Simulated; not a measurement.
### Question
KTaO$_{3}$ (cubic perovskite, Pm-3m) is relaxed with HSE06 in a plane-wave PAW code. What lattice parameters of the conventional cell result?

### Answer
a = 3.986 Å.

### Question
Is it a metal or does it have a gap at this level?

### Answer
A gap of 3.58 eV, indirect.

Measured, for comparison: gap (eV) 3.64 [indirect; temperature not stated; as given in Burak Himmetoglu, Anderson Janotti, Journal of Physics Condensed Matter (2016), arXiv:1601.06205] against 3.58 (no spin–orbit coupling). The calculation is for a static lattice.

The HSE06 relaxation kept the symmetry of its start. No spin polarisation was allowed. The hybrid was solved on a coarse mesh, the path and, where they were found, the r²SCAN edge points; its band edges are the extreme levels among these. Scalar-relativistic: spin–orbit coupling is off unless named, which matters more the heavier the elements.

Potentials: the later of the program's two PAW sets.
